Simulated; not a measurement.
# SiH₃O (doublet): trial inputs and their diagnosis at distance O1–H3 along a hydrogen transfer = 1.063 Å

2 inputs are run for SiH₃O (doublet) as typed; the log has to tell whether the result can be used and what must change.

Computed with an electronic-structure code, Gaussian basis. Level: the settings change from run to run.

8 further runs of the same task are left out: 1 for a mislabelled method, 5 that didn't finish, 2 set aside as unsound or not needed.

**1. The geometry**

The geometry derives from fragments relaxed apart (PBE0/def2-TZVP) and kept rigid, so it is no stationary point. A hydrogen atom is moved between rigid fragments.

5 atoms, charge 0, spin multiplicity 2.

Atoms are counted from 1 here; the program's logs count them from 0.

Bond lengths: O1–H2 0.960 Å, O1–H3 1.063 Å, H3–Si4 1.700 Å, Si4–H5 1.532 Å. Angles: H2–O1–H3 105.1°, O1–H3–Si4 180.0°, H3–Si4–H5 105.0°.

Coordinates:

```
O    -1.73227    0.01183    0.00000
H    -1.98158    0.93841    0.00000
H    -0.66927    0.01183    0.00000
Si    1.03073    0.01183    0.00000
H     1.42717   -1.46768    0.00000
```

**2. Try 1**

in.yaml

```yaml
crystal:
  periodic: [false, false, false]
  atoms:
    - {symbol: O, position_ang: [-1.732268, 0.011831, 0.000000]}
    - {symbol: H, position_ang: [-1.981577, 0.938406, 0.000000]}
    - {symbol: H, position_ang: [-0.669268, 0.011831, 0.000000]}
    - {symbol: Si, position_ang: [1.030732, 0.011831, 0.000000]}
    - {symbol: H, position_ang: [1.427167, -1.467683, 0.000000]}
basis:
  gaussian: {orbitals: cc-pVDZ}
magnetization: {spin_polarized: false, initial_magnetization: 1}
hamiltonian: {xc: hf}
scf: {max_iter: 3}
output: {forces: true, orbitals: {seedname: orbitals}}
```

On the command line:

```sh
$ dft run in.yaml --threads 1 --pin off --events-out ev --progress --plain --max-ram 2393MiB
```

The log of the run:

```text
Error: invalid value for `basis.gaussian`: such a run doesn't read scf.max_iter; remove what it names
```

Wall time 0.03 s (1 thread of Arm Neoverse N1, shared host).

What is wrong: The run was refused. The input holds a key that the program doesn't read here. Fix: remove it or spell it as the reference does.

**3. Try 2**

in.yaml

```yaml
crystal:
  periodic: [false, false, false]
  atoms:
    - {symbol: O, position_ang: [-1.732268, 0.011831, 0.000000]}
    - {symbol: H, position_ang: [-1.981577, 0.938406, 0.000000]}
    - {symbol: H, position_ang: [-0.669268, 0.011831, 0.000000]}
    - {symbol: Si, position_ang: [1.030732, 0.011831, 0.000000]}
    - {symbol: H, position_ang: [1.427167, -1.467683, 0.000000]}
basis:
  gaussian: {orbitals: cc-pVDZ}
magnetization: {spin_polarized: false, initial_magnetization: 1}
hamiltonian: {xc: {name: PBE}}
correlation: {method: bccd_t, electrons: valence, diis_vectors: 1}
scf: {lower_state_search: full}
output: {forces: true}
```

Launched as before.

The log of the run:

```text
Functional definition: PBE
  name "PBE"
  cite "Perdew, Burke & Ernzerhof, Phys. Rev. Lett. 77, 3865 (1996) doi:10.1103/PhysRevLett.77.3865"
  parent pbe
  parameter kappa = 0.804
  parameter beta = 0.06672455060314922
  exchange = pbe_x(kappa = kappa, mu = beta*pi^2/3)
  correlation = pbe_c(beta = beta)
444 factors; integrals over basis functions are off by at most 1.4e-3 eV
mean field evaluation 1: about -9957.1245 eV, gradient 5.5e1 eV
mean field evaluation 2: about -9957.1196 eV, gradient 5.5e1 eV
mean field evaluation 4: about -9961.3322 eV, gradient 2.0e1 eV
mean field evaluation 8: about -9963.3825 eV, gradient 2.8e0 eV
mean field evaluation 16: about -9963.4133 eV, gradient 2.5e-1 eV
mean field evaluation 32: about -9961.9606 eV, gradient 1.7e1 eV
mean field evaluation 64: about -9963.3656 eV, gradient 8.7e-7 eV
mean field evaluation 96: about -9963.4151 eV, gradient 2.2e-1 eV
mean field evaluation 128: about -9939.1590 eV, gradient 3.7e1 eV
mean field evaluation 160: about -9958.0483 eV, gradient 9.4e0 eV
mean field evaluation 192: about -9963.4141 eV, gradient 7.1e-3 eV
mean field evaluation 224: about -9963.2665 eV, gradient 5.5e0 eV
mean field evaluation 256: about -9894.0324 eV, gradient 1.7e2 eV
mean field -9963.41729213 eV, -366.1488320391 hartree, gradient 1.6e-6 eV, S^2 0.750000; 15 other end points of the search recorded, 0 dependent functions left out
[... 4 lines left out ...]
6 core orbitals not correlated: weight in the atoms' cores, before any rotation towards them, 1.000 or more for the frozen orbitals, at most 0.000 for the correlated occupied ones
[... 1 line left out ...]
second order -8.34443392 eV of doubles, -0.53206062 eV of singles
[... 336 lines left out ...]
Error: not converged in 300 cycles: update norm 5.615e-5, energy change 3.519e-6 eV
```

Wall time 69 s (1 thread of Arm Neoverse N1, shared host).

Diagnosis: The run did not converge. It says: «not converged in 300 cycles: update norm 5.615e-5, energy change 3.519e-6 eV». 

**4. Summary**

```
try            level          ended                                                                         cause    time
  1       HF/cc-pVDZ        refused                      the input holds a key that the program doesn't read here  0.03 s
  2  BCCD(T)/cc-pVDZ  not converged  not converged in 300 cycles: update norm 5.615e-5, energy change 3.519e-6 eV    69 s
```

1 refused, 1 not converged.
